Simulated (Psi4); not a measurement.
# PBE0/cc-pCVTZ (density fitting, sweep point 4) run of C3H2O (2-cyclopropen-1-one)

What is the vertical singlet–triplet gap of C3H2O (2-cyclopropen-1-one) at PBE0/cc-pCVTZ (density fitting, sweep point 4)? 

The calculation is run with Psi4 1.11.

**What is known from experiment.**

Millimetre and submillimetre rotational spectroscopy of the gas gives, for the main isotopolog in its ground vibrational state, A₀ = 32040.6859 ± 0.0005 MHz and B₀ = 7825.00076 ± 0.00005 MHz [1]. These constants, like those below, refer to Watson's S reduction, and the uncertainties are one standard deviation [1].

Millimetre spectra of samples with natural isotopic composition give B₀ = 7816.5529 ± 0.0002 MHz with ¹³C at the carbonyl carbon, 7709.4761 ± 0.0001 MHz with ¹³C at one of the CH carbons, and 7344.8771 ± 0.0003 MHz with ¹⁸O [1]. For deuterium-enriched samples, A₀, B₀ and C₀ are 28049.092 ± 0.003, 7510.3156 ± 0.0001 and 5916.1823 ± 0.0001 MHz for the singly deuterated species, and 24535.524 ± 0.001, 7254.9417 ± 0.0001 and 5591.7853 ± 0.0001 MHz for the doubly deuterated one [1].

All these constants are averaged over zero-point vibration. For the main isotopolog, the equilibrium geometry given below implies static A and B values roughly half a per cent above the measured ones, a shift that far exceeds the experimental uncertainties.

A structure fit to the rotational constants of six isotopologs, with vibrational corrections calculated by all-electron MP2, gives semi-empirical equilibrium bond lengths of 120.05 ± 0.12 pm for C=O, 142.87 ± 0.10 pm for C–C, 134.468 ± 0.004 pm for C=C and 107.85 ± 0.02 pm for C–H [1]. The ring angle at the carbonyl carbon is 56.14 ± 0.04°, and the angle between the C–C and C–H bonds at a CH carbon is 153.73 ± 0.03° [1].

This geometry can be compared directly with an optimised structure, but it is not purely experimental, and the standard deviations of the fit may not cover errors in the calculated corrections. The C=O and C–C lengths are the least certain of the four, probably because the carbonyl carbon lies near the centre of mass: ¹³C substitution there lowers B₀ by only 8.448 MHz.

The dipole moment, quoted from earlier work, is 4.39 D and lies along the a axis, which coincides with the CO bond [1].

Sources

[1] "Rotational spectroscopy of isotopic cyclopropenone, $c$-H$_2$C$_3$O, and determination of its equilibrium structure" (2021, arXiv:2102.03570)

The runs below aren't set against these values.

## 1. Starting point

C3H2O has 6 atoms, charge 0, and is taken as a singlet. As SMILES, `O=c1cc1`. Geometry: relaxed at PBE0-D4/def2-TZVP.

Bond lengths: O1–C2 1.196 Å, C2–C3 1.424 Å, C2–C4 1.424 Å, C3–C4 1.339 Å, C3–H5 1.083 Å, C4–H6 1.083 Å. Angles: O1–C2–C3 152.0°, O1–C2–C4 152.0°, C3–C2–C4 56.1°, C2–C3–C4 62.0°, C2–C4–C3 62.0°, C2–C3–H5 154.0°, C4–C3–H5 144.1°, C2–C4–H6 154.0°, C3–C4–H6 144.1°.

## 2. A single-point energy at PBE0/cc-pCVTZ (density fitting, sweep point 4)

The input, c3h2o.py:

```python
import psi4

psi4.set_memory('1600 MB')
psi4.set_num_threads(1)
psi4.core.set_output_file('c3h2o.out', False)

mol = psi4.geometry("""
O     -0.03667958    -3.51632678     1.60968761
C     -0.01523119    -1.46062601     0.66862290
C      1.11323766     0.43348428    -0.87356370
C     -1.09868677     0.96357135     0.23404258
H      2.57327786     1.17769622    -2.09857866
H     -2.53589908     2.40220095     0.45982706
units au
symmetry c1
""")

psi4.set_options({
    'basis': 'cc-pCVTZ',
    'reference': 'rks',
    'puream': True,
    'scf_type': 'df',
    'dft_radial_points': 99,
    'dft_spherical_points': 590,
})

E = psi4.energy('pbe0', molecule=mol)
print(f'pbe0 energy: {E:.10f} Eh')
for k, v in sorted(psi4.core.scalar_variables().items()):
    print(f'{k:45s} {v:18.10f}')
```

Started as:

```bash
$ python c3h2o.py
```

c3h2o.out:

```text
[...]
  Running in c1 symmetry.
[...]
  Nuclear repulsion =   96.039462989063168
[...]
  Multiplicity = 1
[...]
  Nalpha       = 14
  Nbeta        = 14
[...]
    Number of basis functions: 200
[...]
   @DF-RKS iter   1:  -190.29476625949991   -1.85867e-01   3.46226e-03 ADIIS/DIIS
[...]
   @DF-RKS iter   8:  -190.49868617936758   -9.81649e-09   2.09464e-07 DIIS
[...]
    Orbital Energies [Eh]
    ---------------------
    Doubly Occupied:
       1A    -19.184958     2A    -10.331073     3A    -10.287757
       4A    -10.286825     5A     -1.070593     6A     -0.949756
       7A     -0.625191     8A     -0.606075     9A     -0.490164
      10A     -0.453230    11A     -0.443603    12A     -0.406953
      13A     -0.319903    14A     -0.256380
[...]
  @DF-RKS Final Energy:  -190.49868617936758
   => Energetics <=
    Nuclear Repulsion Energy =             96.0394629890631677
    One-Electron Energy =                -447.9015113104781562
    Two-Electron Energy =                 180.6087157526708609
    DFT Exchange-Correlation Energy =     -19.2453536106234537
    Empirical Dispersion Energy =           0.0000000000000000
    VV10 Nonlocal Energy =                  0.0000000000000000
    Total Energy =                       -190.4986861793675814
[...]
 Multipole Moments:
 ------------------------------------------------------------------------------------
     Multipole            Electronic (a.u.)      Nuclear  (a.u.)        Total (a.u.)
 ------------------------------------------------------------------------------------
 L = 1.  Multiply by 2.5417464519 to convert [e a0] to [Debye]
 Dipole X            :         -0.0132005            0.0287115            0.0155110
 Dipole Y            :         -1.2646947            2.7504424            1.4857477
 Dipole Z            :          0.5789287           -1.2590672           -0.6801384
 Magnitude           :                                                    1.6340977
[...]
```

Standard output:

```text
pbe0 energy: -190.4986861794 Eh
CURRENT ENERGY                                   -190.4986861794
CURRENT REFERENCE ENERGY                         -190.4986861794
DD SOLVATION ENERGY                                 0.0000000000
DFT FUNCTIONAL TOTAL ENERGY                      -190.4986861794
DFT TOTAL ENERGY                                 -190.4986861794
DFT VV10 ENERGY                                     0.0000000000
DFT XC ENERGY                                     -19.2453536106
GRID ELECTRONS ALPHA                               13.9999999897
GRID ELECTRONS BETA                                13.9999999897
GRID ELECTRONS TOTAL                               27.9999999794
NUCLEAR REPULSION ENERGY                           96.0394629891
ONE-ELECTRON ENERGY                              -447.9015113105
PCM POLARIZATION ENERGY                             0.0000000000
PE ENERGY                                           0.0000000000
SCF ITERATION ENERGY                             -190.4986861794
SCF ITERATIONS                                      8.0000000000
SCF TOTAL ENERGY                                 -190.4986861794
TWO-ELECTRON ENERGY                               180.6087157527
XC GRID RADIAL POINTS                              99.0000000000
XC GRID SPHERICAL POINTS                          590.0000000000
XC GRID TOTAL POINTS                           333783.0000000000
```

It took 29 s on 1 thread of Intel Xeon at 2.70GHz, shared host; peak memory 0.97 GiB.

## 3. The triplet at the same level

The input, c3h2o.py:

```python
import psi4

psi4.set_memory(1600000000)
psi4.set_num_threads(1)
psi4.core.set_output_file('run.log', False)

molecule = psi4.geometry("""
0 3
O     -0.03667958    -3.51632678     1.60968761
C     -0.01523119    -1.46062601     0.66862290
C      1.11323766     0.43348428    -0.87356370
C     -1.09868677     0.96357135     0.23404258
H      2.57327786     1.17769622    -2.09857866
H     -2.53589908     2.40220095     0.45982706
units au
symmetry c1
""")

psi4.set_options({
    'basis': 'cc-pCVTZ',
    'reference': 'uks',
    'puream': True,
    'scf_type': 'df',
    'dft_radial_points': 99,
    'dft_spherical_points': 590,
    'maxiter': 100,
})

energy_value, wavefunction = psi4.energy('pbe0', return_wfn=True)
print(f'pbe0 energy: {energy_value:.10f} Eh')
```

Started as:

```bash
$ python c3h2o.py
```

run.log:

```text
[...]
  Running in c1 symmetry.
[...]
  Nuclear repulsion =   96.039462989063168
[...]
  Multiplicity = 3
[...]
  Nalpha       = 15
  Nbeta        = 13
[...]
    Number of basis functions: 200
[...]
   @DF-UKS iter   1:  -190.11760187852818   -8.70308e-03   3.57740e-03 ADIIS/DIIS
[...]
   @DF-UKS iter   9:  -190.36170347122604   -3.31436e-07   5.37015e-07 DIIS
[...]
   @S^2 Observed:                2.020818481E+00
[...]
    Orbital Energies [Eh]
    ---------------------
    Alpha Occupied:
       1A    -19.310067     2A    -10.371136     3A    -10.257853
       4A    -10.256999     5A     -1.170740     6A     -0.959570
       7A     -0.627061     8A     -0.602891     9A     -0.560375
      10A     -0.515074    11A     -0.499133    12A     -0.408759
      13A     -0.367633    14A     -0.336886    15A     -0.125331
    Alpha Virtual:
      16A      0.010063    17A      0.067066    18A      0.084273
      19A      0.113588    20A      0.158954    21A      0.159586
      22A      0.233865    23A      0.244380    24A      0.264379
      25A      0.319393    26A      0.349799    27A      0.358937
[...]
  @DF-UKS Final Energy:  -190.36170347122604
   => Energetics <=
    Nuclear Repulsion Energy =             96.0394629890631677
    One-Electron Energy =                -447.1301280094370441
    Two-Electron Energy =                 179.9493038497519137
    DFT Exchange-Correlation Energy =     -19.2203423006040701
    Empirical Dispersion Energy =           0.0000000000000000
    VV10 Nonlocal Energy =                  0.0000000000000000
    Total Energy =                       -190.3617034712260363
[...]
 Multipole Moments:
 ------------------------------------------------------------------------------------
     Multipole            Electronic (a.u.)      Nuclear  (a.u.)        Total (a.u.)
 ------------------------------------------------------------------------------------
 L = 1.  Multiply by 2.5417464519 to convert [e a0] to [Debye]
 Dipole X            :         -0.0243024            0.0287115            0.0044091
 Dipole Y            :         -2.3294644            2.7504424            0.4209780
 Dipole Z            :          1.0663533           -1.2590672           -0.1927139
 Magnitude           :                                                    0.4630125
[...]
```

Standard output:

```text
pbe0 energy: -190.3617034712 Eh
```

Wall time 39 s (1 thread of Intel Xeon at 2.70GHz, shared host); peak memory 0.97 GiB.

## 4. Summary of results

At PBE0/cc-pCVTZ (density fitting, sweep point 4):

| quantity | value |
| --- | --- |
| singlet: total energy | -190.49869 Eh |
| singlet: dipole moment | 4.15 D |
| singlet: HOMO energy | -6.98 eV |
| singlet: LUMO energy | -1.12 eV |
| singlet: HOMO–LUMO gap | 5.86 eV |
| triplet: total energy | -190.36170 Eh |
| triplet: dipole moment | 1.18 D |
| triplet: HOMO energy (highest over α and β) | -3.41 eV |
| triplet: ⟨S²⟩ | 2.021 |
| vertical energy of the triplet above the singlet | 3.727 eV |

At this shape the triplet lies 3.73 eV (360 kJ/mol) above the singlet.
